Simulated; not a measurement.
**C3H7O radical: single points with varied inputs**

How do the results and run time of C3H7O radical respond when the settings are drawn wide?

The runs use an electronic-structure code, Gaussian basis; the settings change from run to run.

### 1 The geometry

The geometry comes from an earlier relaxation with PBE0-D4 in a triple-zeta def2 set; it is a stationary point, not always the lowest conformer.

SMILES `[CH2]COC`, 11 atoms, charge 0, spin multiplicity 2.

Atoms are counted from 1 here; the program's logs count them from 0.

Bond lengths: C1–C2 1.472 Å, C1–H5 1.081 Å, C1–H6 1.081 Å, C2–O3 1.402 Å, C2–H7 1.106 Å, C2–H8 1.109 Å, O3–C4 1.399 Å, C4–H9 1.090 Å, C4–H10 1.099 Å, C4–H11 1.100 Å. Angles: C2–C1–H5 119.8°, C2–C1–H6 120.1°, H5–C1–H6 119.8°, C1–C2–O3 110.0°, C1–C2–H7 110.7°, C1–C2–H8 110.7°, O3–C2–H7 110.3°, O3–C2–H8 109.7°, H7–C2–H8 105.3°, C2–O3–C4 112.3°, O3–C4–H9 107.6°, O3–C4–H10 111.6°, O3–C4–H11 111.6°, H9–C4–H10 108.9°, H9–C4–H11 108.9°, H10–C4–H11 108.2°.

### 2 CAM-B3LYP/aug-cc-pVDZ

Options: restricted open-shell orbitals, D3(BJ) with three-body dispersion.

in.yaml

```yaml
crystal:
  periodic: [false, false, false]
  atoms:
    - {symbol: C, position_ang: [-1.194898, 1.366237, -0.679061]}
    - {symbol: C, position_ang: [-0.475777, 0.412187, 0.181028]}
    - {symbol: O, position_ang: [0.508707, -0.255881, -0.561398]}
    - {symbol: C, position_ang: [1.204946, -1.196778, 0.205018]}
    - {symbol: H, position_ang: [-1.070585, 1.322811, -1.752052]}
    - {symbol: H, position_ang: [-1.911427, 2.052065, -0.248212]}
    - {symbol: H, position_ang: [-0.019109, 0.932247, 1.044168]}
    - {symbol: H, position_ang: [-1.178100, -0.325105, 0.621114]}
    - {symbol: H, position_ang: [1.943161, -1.668802, -0.443462]}
    - {symbol: H, position_ang: [1.724981, -0.724748, 1.050942]}
    - {symbol: H, position_ang: [0.533301, -1.971234, 0.602618]}
basis:
  gaussian: {orbitals: aug-cc-pVDZ}
magnetization: {spin_polarized: false, initial_magnetization: 1}
hamiltonian: {xc: {name: CAM-B3LYP}, dispersion: d3bjatm}
```

On the command line:

```bash
$ dft run in.yaml --threads 2 --pin off --events-out ev --progress --plain --max-ram 32768MiB --backend cpu
```

Standard output:

```text
Functional definition: CAM-B3LYP
  name "CAM-B3LYP"
  cite "Yanai, Tew & Handy, Chem. Phys. Lett. 393, 51 (2004) doi:10.1016/j.cplett.2004.06.011"
  cite "Iikura, Tsuneda, Yanai & Hirao, J. Chem. Phys. 115, 3540 (2001) doi:10.1063/1.1383587"
  cite "Becke, Phys. Rev. A 38, 3098 (1988) doi:10.1103/PhysRevA.38.3098"
  cite "Lee, Yang & Parr, Phys. Rev. B 37, 785 (1988) doi:10.1103/PhysRevB.37.785"
  cite "Vosko, Wilk & Nusair, Can. J. Phys. 58, 1200 (1980) doi:10.1139/p80-159"
  parameter alpha = 0.19
  parameter beta = 0.46
  parameter omega = 0.33/bohr
  parameter ac = 0.81
  # Exact exchange under (alpha + beta erf(omega r))/r, Becke's under what is left of 1/r.
  exchange = (1 - alpha - beta)*b88_x + beta*b88_x_sr(omega) + alpha*exact_x + beta*exact_x_lr(omega)
  correlation = (1 - ac)*vwn5_c + ac*lyp_c
1323 factors; their error is unknown
716 factors; integrals over basis functions are off by at most 5.8e-6 eV
mean field evaluation 1: about -5262.2079 eV, gradient 4.8e1 eV
mean field evaluation 2: about -5261.9774 eV, gradient 5.0e1 eV
mean field evaluation 4: about -5267.9133 eV, gradient 2.3e0 eV
mean field evaluation 8: about -5267.9278 eV, gradient 1.7e-1 eV
mean field evaluation 16: about -5267.9216 eV, gradient 6.4e-5 eV
mean field -5267.92160571 eV, -193.5925482844 hartree, gradient 6.4e-5 eV, S^2 0.750000; 0 other end points of the search recorded, 0 dependent functions left out
reference -5267.92177671 eV, -193.5925545686 hartree; 17, 16 occupied and 138, 139 virtual orbitals, 1323 factors
Total energy: -5268.03798459 eV, -193.5968251292 hartree
```

Run time: 9.5 s. Hardware: 2 threads, shared host.

### 3 r2SCANh/STO-3G

Options: atoms shaken by 0.03 Å, finite nuclei, a point charge of 2.00 e beside it, the search for lower states set to off.

in.yaml

```yaml
crystal:
  periodic: [false, false, false]
  atoms:
    - {symbol: C, position_ang: [-1.216972, 1.346152, -0.657237]}
    - {symbol: C, position_ang: [-0.470862, 0.392072, 0.226493]}
    - {symbol: O, position_ang: [0.484386, -0.294797, -0.544149]}
    - {symbol: C, position_ang: [1.211915, -1.242253, 0.213196]}
    - {symbol: H, position_ang: [-1.128487, 1.290297, -1.753062]}
    - {symbol: H, position_ang: [-1.922190, 2.061553, -0.255775]}
    - {symbol: H, position_ang: [-0.045196, 0.946793, 1.055885]}
    - {symbol: H, position_ang: [-1.246683, -0.368838, 0.554059]}
    - {symbol: H, position_ang: [1.942854, -1.694423, -0.416976]}
    - {symbol: H, position_ang: [1.741897, -0.706070, 1.030004]}
    - {symbol: H, position_ang: [0.551415, -1.921091, 0.618776]}
basis:
  gaussian: {orbitals: STO-3G, nuclear_model: gaussian, point_charges: [{charge: 2.00, position_ang: [5.296, 0.418, -0.593]}]}
magnetization: {spin_polarized: true, initial_magnetization: 1}
hamiltonian: {xc: {name: r2SCANh}}
scf: {lower_state_search: off}
output: {forces: true}
```

Same command.

Standard output (excerpt; [...] marks lines left out):

```text
Functional definition: r2SCANh
  name "r2SCANh"
  cite "Bursch, Neugebauer, Ehlert & Grimme, J. Chem. Phys. 156, 134105 (2022) doi:10.1063/5.0086040"
  cite "Furness, Kaplan, Ning, Perdew & Sun, J. Phys. Chem. Lett. 11, 8208 (2020) doi:10.1021/acs.jpclett.0c02405"
  cite "Furness, Kaplan, Ning, Perdew & Sun, J. Phys. Chem. Lett. 11, 9248 (2020) doi:10.1021/acs.jpclett.0c03077"
  parent r2scan
[...]
380 factors; integrals over basis functions are off by at most 3.7e-5 eV
[...]
mean field -5200.06379921 eV, -191.0988198911 hartree, gradient 2.1e-6 eV, S^2 0.757102; 0 other end points of the search recorded, 0 dependent functions left out
[...]
reference -5200.06380525 eV, -191.0988201130 hartree; 17, 16 occupied and 10, 11 virtual orbitals, 380 factors
Total energy: -5200.06380525 eV, -191.0988201130 hartree
[...]
Atom 2 at     0.484386    -0.294797    -0.544149 Å, force     1.580774     0.695034    -3.616998 eV/Å
Atom 3 at     1.211915    -1.242253     0.213196 Å, force     1.145969     3.264507     0.882027 eV/Å
Atom 4 at    -1.128487     1.290297    -1.753062 Å, force     0.028790    -0.154691     0.418802 eV/Å
Atom 5 at    -1.922190     2.061553    -0.255775 Å, force    -0.208306     0.151271     0.397512 eV/Å
Atom 6 at    -0.045196     0.946793     1.055885 Å, force     0.389432     0.168015     1.354986 eV/Å
Atom 7 at    -1.246683    -0.368838     0.554059 Å, force     0.544778     0.538373     0.833917 eV/Å
Atom 8 at     1.942854    -1.694423    -0.416976 Å, force     0.842833    -0.984391    -1.080496 eV/Å
Atom 9 at     1.741897    -0.706070     1.030004 Å, force     0.163285    -0.439882     0.454996 eV/Å
Atom 10 at     0.551415    -1.921091     0.618776 Å, force    -1.796698    -2.971946     1.725088 eV/Å
Dipole moment:    -0.206745    -0.014008     0.233446 e Å
Checks for a lower state left out: stability, starts, cluster_reference, orbital_swaps, neighbouring_geometries, increment
```

It took 1.6 s on 2 threads, shared host.

Largest force 4.008 eV/Å, dipole 1.50 D, ⟨S²⟩ 0.757.

### 4 wB97X-V/x2c-TZVPPall

Set apart from the defaults: density fitting with cc-pVTZ-jkfit, a grid of angular degree 47, relativity set to none.

in.yaml

```yaml
crystal:
  periodic: [false, false, false]
  atoms:
    - {symbol: C, position_ang: [-1.194898, 1.366237, -0.679061]}
    - {symbol: C, position_ang: [-0.475777, 0.412187, 0.181028]}
    - {symbol: O, position_ang: [0.508707, -0.255881, -0.561398]}
    - {symbol: C, position_ang: [1.204946, -1.196778, 0.205018]}
    - {symbol: H, position_ang: [-1.070585, 1.322811, -1.752052]}
    - {symbol: H, position_ang: [-1.911427, 2.052065, -0.248212]}
    - {symbol: H, position_ang: [-0.019109, 0.932247, 1.044168]}
    - {symbol: H, position_ang: [-1.178100, -0.325105, 0.621114]}
    - {symbol: H, position_ang: [1.943161, -1.668802, -0.443462]}
    - {symbol: H, position_ang: [1.724981, -0.724748, 1.050942]}
    - {symbol: H, position_ang: [0.533301, -1.971234, 0.602618]}
basis:
  gaussian: {orbitals: x2c-TZVPPall, fitting: {mean_field: cc-pVTZ-jkfit}, final_grid: {core_spheres: 20, valence_spheres: 16, degree: 47}}
magnetization: {spin_polarized: true, initial_magnetization: 1}
hamiltonian: {xc: {name: wB97X-V}, pseudopotentials: {relativity: none}}
output: {forces: true}
```

Launched as before.

Standard output (excerpt; [...] marks lines left out):

```text
Functional definition: wB97X-V
  name "wB97X-V"
  cite "Mardirossian & Head-Gordon, Phys. Chem. Chem. Phys. 16, 9904 (2014) doi:10.1039/C3CP54374A"
  cite "Becke, J. Chem. Phys. 107, 8554 (1997) doi:10.1063/1.475007"
  cite "Vydrov & Van Voorhis, J. Chem. Phys. 133, 244103 (2010) doi:10.1063/1.3521275"
[...]
      + integral(e_c_pw_opposite_spin*poly(b97_u_opposite, cos0, cos1)) + vv10(b, c)
526 factors; integrals over basis functions are off by at most 7.1e-1 eV
526 factors; integrals over basis functions are off by at most 4.1e-7 eV
[...]
mean field -5270.31197530 eV, -193.6803927464 hartree, gradient 3.6e-5 eV, S^2 0.753669; 0 other end points of the search recorded, 0 dependent functions left out
[...]
reference -5270.31197360 eV, -193.6803926842 hartree; 17, 16 occupied and 205, 206 virtual orbitals, 526 factors
WARN: the results are in doubt because the basis set is contracted for relativity, which is off
[...]
Atom 1 at    -0.475777     0.412187     0.181028 Å, force    -0.077690    -0.016303     0.277843 eV/Å
Atom 2 at     0.508707    -0.255881    -0.561398 Å, force     0.031460     0.056750    -0.249283 eV/Å
Atom 3 at     1.204946    -1.196778     0.205018 Å, force     0.156828    -0.197490     0.135278 eV/Å
Atom 4 at    -1.070585     1.322811    -1.752052 Å, force     0.010824    -0.003402    -0.022655 eV/Å
Atom 5 at    -1.911427     2.052065    -0.248212 Å, force    -0.019022     0.018998     0.014300 eV/Å
Atom 6 at    -0.019109     0.932247     1.044168 Å, force     0.011065     0.002209    -0.007384 eV/Å
Atom 7 at    -1.178100    -0.325105     0.621114 Å, force     0.001092    -0.002354    -0.013605 eV/Å
Atom 8 at     1.943161    -1.668802    -0.443462 Å, force     0.013517    -0.011043    -0.005442 eV/Å
Atom 9 at     1.724981    -0.724748     1.050942 Å, force     0.000132     0.016691     0.002064 eV/Å
Atom 10 at     0.533301    -1.971234     0.602618 Å, force    -0.015394    -0.001483    -0.003967 eV/Å
Dipole moment:    -0.036504    -0.080646     0.263833 e Å
In doubt: the basis set is contracted for relativity, which is off
```

Run time: 15 s. Hardware: 2 threads, shared host; peak memory 0.67 GiB.

Largest force 0.289 eV/Å, dipole 1.34 D, ⟨S²⟩ 0.754. The log holds a warning on this run.

### 5 HSE06/def2-TZVP

This run has charge -1, multiplicity 1, D4 dispersion.

in.yaml: that of step 4 with these lines changed.

```diff
@@ -15,5 +15,5 @@
 basis:
-  gaussian: {orbitals: x2c-TZVPPall, fitting: {mean_field: cc-pVTZ-jkfit}, final_grid: {core_spheres: 20, valence_spheres: 16, degree: 47}}
-magnetization: {spin_polarized: true, initial_magnetization: 1}
-hamiltonian: {xc: {name: wB97X-V}, pseudopotentials: {relativity: none}}
+  gaussian: {orbitals: def2-TZVP}
+total_charge: -1
+hamiltonian: {xc: {name: HSE06}, dispersion: d4}
 output: {forces: true}
```

The command is unchanged.

Standard output (excerpt; [...] marks lines left out):

```text
Functional definition: HSE06
  name "HSE06"
  cite "Heyd, Scuseria & Ernzerhof, J. Chem. Phys. 118, 8207 (2003) doi:10.1063/1.1564060"
  cite "Krukau, Vydrov, Izmaylov & Scuseria, J. Chem. Phys. 125, 224106 (2006) doi:10.1063/1.2404663"
  cite "Heyd & Scuseria, J. Chem. Phys. 120, 7274 (2004) doi:10.1063/1.1668634"
  cite "Ernzerhof & Perdew, J. Chem. Phys. 109, 3313 (1998) doi:10.1063/1.476928"
  cite "Perdew, Burke & Ernzerhof, Phys. Rev. Lett. 77, 3865 (1996) doi:10.1103/PhysRevLett.77.3865"
  parent pbe
[...]
  # The whole range is PBE's own exchange, as in plane waves. The composition of these papers is wPBEh.
[...]
999 factors; their error is unknown
86 factors; integrals over basis functions are off by at most 4.4e-7 eV
[...]
Atom 1 at    -0.475777     0.412187     0.181028 Å, force    -1.226994     1.134400    -0.395337 eV/Å
Atom 2 at     0.508707    -0.255881    -0.561398 Å, force     0.849898    -0.810722     0.209568 eV/Å
Atom 3 at     1.204946    -1.196778     0.205018 Å, force    -0.369142     0.441631    -0.454379 eV/Å
Atom 4 at    -1.070585     1.322811    -1.752052 Å, force    -0.134831    -0.136953    -0.077287 eV/Å
Atom 5 at    -1.911427     2.052065    -0.248212 Å, force    -0.038815     0.098978     0.067900 eV/Å
Atom 6 at    -0.019109     0.932247     1.044168 Å, force     0.390105    -0.127675     0.447448 eV/Å
Atom 7 at    -1.178100    -0.325105     0.621114 Å, force     0.206846    -0.920070     0.385854 eV/Å
Atom 8 at     1.943161    -1.668802    -0.443462 Å, force     0.145790    -0.107344    -0.059966 eV/Å
Atom 9 at     1.724981    -0.724748     1.050942 Å, force     0.050797     0.026477     0.132430 eV/Å
Atom 10 at     0.533301    -1.971234     0.602618 Å, force    -0.059966    -0.076253     0.102827 eV/Å
Dipole moment:     0.892290    -1.046492     0.526782 e Å
```

Run time: 7 s. Hardware: 2 threads, shared host.

Largest force 1.717 eV/Å.

[end of part 1 of 2]
